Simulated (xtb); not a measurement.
xtb input (GFN2-xTB):

```bash
xtb mol.xyz --gfn 2 --ohess tight --chrg 0 --uhf 1
```
mol.xyz:
```
2

O     -0.01366203     0.54650687     0.43026474
F     -0.01012101    -0.58867516    -0.45791807
```

Output:

```
-----------------------------------------------------------
     |                   =====================                   |
     |                           x T B                           |
     |                   =====================                   |
     |                         S. Grimme                         |
     |          Mulliken Center for Theoretical Chemistry        |
     |                    University of Bonn                     |
      -----------------------------------------------------------

   xtb is free software: you can redistribute it and/or modify it under
   the terms of the GNU Lesser General Public License as published by
   the Free Software Foundation, either version 3 of the License, or
   (at your option) any later version.

   xtb is distributed in the hope that it will be useful,
   but WITHOUT ANY WARRANTY; without even the implied warranty of
   MERCHANTABILITY or FITNESS FOR A PARTICULAR PURPOSE.  See the
   GNU Lesser General Public License for more details.

   Cite this work as:
   * C. Bannwarth, E. Caldeweyher, S. Ehlert, A. Hansen, P. Pracht,
     J. Seibert, S. Spicher, S. Grimme, WIREs Comput. Mol. Sci., 2020, 11,
     e01493. DOI: 10.1002/wcms.1493

   for GFN2-xTB:
   * C. Bannwarth, S. Ehlert and S. Grimme., J. Chem. Theory Comput., 2019,
     15, 1652-1671. DOI: 10.1021/acs.jctc.8b01176
   for GFN1-xTB:
   * S. Grimme, C. Bannwarth, P. Shushkov, J. Chem. Theory Comput., 2017,
     13, 1989-2009. DOI: 10.1021/acs.jctc.7b00118
   for GFN0-xTB:
   * P. Pracht, E. Caldeweyher, S. Ehlert, S. Grimme, ChemRxiv, 2019, preprint.
     DOI: 10.26434/chemrxiv.8326202.v1
   for GFN-FF:
   * S. Spicher and S. Grimme, Angew. Chem. Int. Ed., 2020, 59, 15665-15673.
     DOI: 10.1002/anie.202004239

   for ALPB and GBSA implicit solvation:
   * S. Ehlert, M. Stahn, S. Spicher, S. Grimme, J. Chem. Theory Comput.,
     2021, 17, 4250-4261. DOI: 10.1021/acs.jctc.1c00471

   for ddCOSMO and CPCM-X implicit solvation:
   * M. Stahn, S. Ehlert, S. Grimme, J. Phys. Chem. A,
     2023, XX, XXXX-XXXX. DOI: 10.1021/acs.jpca.3c04382

   for DFT-D4:
   * E. Caldeweyher, C. Bannwarth and S. Grimme, J. Chem. Phys., 2017,
     147, 034112. DOI: 10.1063/1.4993215
   * E. Caldeweyher, S. Ehlert, A. Hansen, H. Neugebauer, S. Spicher,
     C. Bannwarth and S. Grimme, J. Chem. Phys., 2019, 150, 154122.
     DOI: 10.1063/1.5090222
   * E. Caldeweyher, J.-M. Mewes, S. Ehlert and S. Grimme, Phys. Chem. Chem. Phys.
     2020, 22, 8499-8512. DOI: 10.1039/D0CP00502A

   for sTDA-xTB:
   * S. Grimme and C. Bannwarth, J. Chem. Phys., 2016, 145, 054103.
     DOI: 10.1063/1.4959605

   in the mass-spec context:
   * V. Asgeirsson, C. Bauer and S. Grimme, Chem. Sci., 2017, 8, 4879.
[...]
Topologies differ in total number of bonds
Writing topology from bond orders to xtbtopo.mol

molecular dipole:
                 x           y           z       tot (Debye)
 q only:        0.001      -0.172      -0.134
   full:        0.001      -0.209      -0.163       0.673
molecular quadrupole (traceless):
                xx          xy          yy          xz          yz          zz
 q only:       -0.010       0.006       0.010       0.005       0.015       0.000
  q+dip:        0.679       0.011      -0.583       0.009      -0.989      -0.096
   full:        0.459       0.010      -0.393       0.008      -0.668      -0.065

           -------------------------------------------------
          |                Geometry Summary                 |
           -------------------------------------------------

      molecular mass/u    :       34.9978081
   center of mass at/Å    :       -0.0117554      -0.0648715      -0.0480863
  moments of inertia/u·Å² :        0.2794296E-14   0.1462446E+02   0.1462446E+02
rotational constants/cm⁻¹ :        0.6032873E+16   0.1152702E+01   0.1152702E+01

 * 1 selected distances

     #   Z          #   Z                                           value/Å
     0   0          0   0                                         0.0000000 (max)
Molecule has the following symmetry elements: (Cinf) (sigma)
It seems to be the Cinfv point group

 * 0 distinct bonds (by element types)

   Z      Z             #   av. dist./Å        max./Å        min./Å

           -------------------------------------------------
          |               Frequency Printout                |
           -------------------------------------------------
 vibrational frequencies (cm⁻¹)
eigval :        0.00     0.00     0.00     0.00     0.00  1151.75
 reduced masses (amu)
   1: 17.37   2: 17.37   3: 17.63   4: 17.63   5: 17.63   6: 17.37
 IR intensities (km·mol⁻¹)
   1:  1.31   2:  1.31   3:  0.00   4:  0.00   5:  0.00   6: 13.08
 Raman intensities (Ä⁴*amu⁻¹)
   1:  0.00   2:  0.00   3:  0.00   4:  0.00   5:  0.00   6:  0.00
 output can be read by thermo (or use thermo option).
 writing <g98.out> molden fake output.
 recommended (thermochemical) frequency scaling factor: 1.0
           -------------------------------------------------
          |             Thermodynamic Functions             |
           -------------------------------------------------

cin symmetry found (for desy threshold:  0.10E+00) used in thermo

          ...................................................
          :                      SETUP                      :
          :.................................................:
          :  # frequencies                           1      :
          :  # imaginary freq.                       0      :
          :  linear?                              true      :
          :  only rotor calc.                    false      :
          :  symmetry                              cin      :
          :  rotational number                       1      :
          :  scaling factor                  1.0000000      :
          :  rotor cutoff                   50.0000000 cm⁻¹ :
          :  imag. cutoff                  -20.0000000 cm⁻¹ :
          :.................................................:

    mode    ω/cm⁻¹     T·S(HO)/kcal·mol⁻¹    T·S(FR)/kcal·mol⁻¹   T·S(vib)
   ------------------------------------------------------------------------
   ------------------------------------------------------------------------

   temp. (K)  partition function   enthalpy   heat capacity  entropy
                                   cal/mol     cal/K/mol   cal/K/mol   J/K/mol
 298.15  VIB   1.00                   12.749      0.239      0.050
         ROT   180.                  592.502      1.987     12.305
         INT   180.                  605.251      2.226     12.355
         TR   0.200E+27             1481.254      4.968     36.572
         TOT                        2086.5046     7.1940    48.9269   204.7100

       T/K    H(0)-H(T)+PV         H(T)/Eh          T*S/Eh         G(T)/Eh
   ------------------------------------------------------------------------
    298.15    0.332506E-02    0.594894E-02    0.232467E-01   -0.172978E-01
   ------------------------------------------------------------------------

         :::::::::::::::::::::::::::::::::::::::::::::::::::::
         ::                  THERMODYNAMIC                  ::
         :::::::::::::::::::::::::::::::::::::::::::::::::::::
         :: total free energy          -8.589663177160 Eh   ::
         ::.................................................::
         :: total energy               -8.572365384979 Eh   ::
         :: zero point energy           0.002623885692 Eh   ::
         :: G(RRHO) w/o ZPVE           -0.019921677873 Eh   ::
         :: G(RRHO) contrib.           -0.017297792180 Eh   ::
         :::::::::::::::::::::::::::::::::::::::::::::::::::::

optimized geometry written to: xtbopt.xyz

           -------------------------------------------------
          | TOTAL ENERGY               -8.572365384979 Eh   |
          | TOTAL ENTHALPY             -8.566416442615 Eh   |
          | TOTAL FREE ENERGY          -8.589663177160 Eh   |
          | GRADIENT NORM               0.000711436020 Eh/α |
          | HOMO-LUMO GAP               9.340653024137 eV   |
           -------------------------------------------------

------------------------------------------------------------------------
Note: The following floating-point exceptions are signalling: IEEE_DENORMAL
normal termination of xtb
------------------------------------------------------------------------
 total:
 SCF:
 ANC optimizer:
 analytical hessian:
```
